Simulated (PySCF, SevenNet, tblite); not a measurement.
## Cohesive energy of zinc-blende AlP: levels of theory against measurement

Reference value: 4.32 eV/atom (measured, static lattice: zero-point vibration energy added, sources range from 4.20 to 4.32; as tabulated in Mejia-Rodriguez and Trickey (2018), arXiv:1807.09216).

```json
[
 {"level (code)": "GFN1-xTB (tblite)", "value (eV/atom)": "6.87", "cell (Å³/atom)": "21.56", "error (eV/atom)": "+2.55"},
 {"level (code)": "GFN2-xTB (tblite)", "value (eV/atom)": "5.05", "cell (Å³/atom)": "21.05", "error (eV/atom)": "+0.73"},
 {"level (code)": "SevenNet-0 (SevenNet)", "value (eV/atom)": "3.82", "cell (Å³/atom)": "20.84", "error (eV/atom)": "-0.50"},
 {"level (code)": "SevenNet-l3i5 (SevenNet)", "value (eV/atom)": "3.90", "cell (Å³/atom)": "20.80", "error (eV/atom)": "-0.42"},
 {"level (code)": "PBE (PySCF)", "value (eV/atom)": "4.04 ± 0.05", "cell (Å³/atom)": "20.90", "error (eV/atom)": "-0.28"},
 {"level (code)": "Hartree–Fock (PySCF)", "value (eV/atom)": "2.74 ± 0.09", "cell (Å³/atom)": "20.98", "error (eV/atom)": "-1.58"},
 {"level (code)": "MP2 (PySCF)", "value (eV/atom)": "4.60 ± 0.1", "cell (Å³/atom)": "19.83", "error (eV/atom)": "+0.28"}
]
```

Leaving aside GFN1-xTB, GFN2-xTB, SevenNet-0, SevenNet-l3i5, which can be fitted to such values or carry a doubt: Nearest, and too close to rank with a margin of 0.12 eV/atom (twice that across the reference) picked here for doubts on the reference and the settings: MP2 (+0.28 eV/atom), PBE (-0.28 eV/atom). Farthest off: Hartree–Fock (-1.58 eV/atom). Within 0.3 eV/atom: PBE, MP2. Of the first-principles levels, DFT without exact exchange (PBE) would do here.

A ± on a computed value is a rough bar: the spread of its extrapolation, a floor set from checks against published values, or a statistical error. GFN1-xTB, GFN2-xTB: the free atoms are run in the same model without spin. GFN1-xTB, GFN2-xTB: the method was fitted mainly to molecules. GFN1-xTB, GFN2-xTB: the run uses a supercell at the zone centre in place of a k mesh. SevenNet-0, SevenNet-l3i5: free atoms can lie outside what these potentials were trained on. Each level is taken at its own relaxed cell.

Machine-learned potentials (SevenNet-0, SevenNet-l3i5) are trained on DFT data, which may include these solids.

Differences are worked out from the printed values.
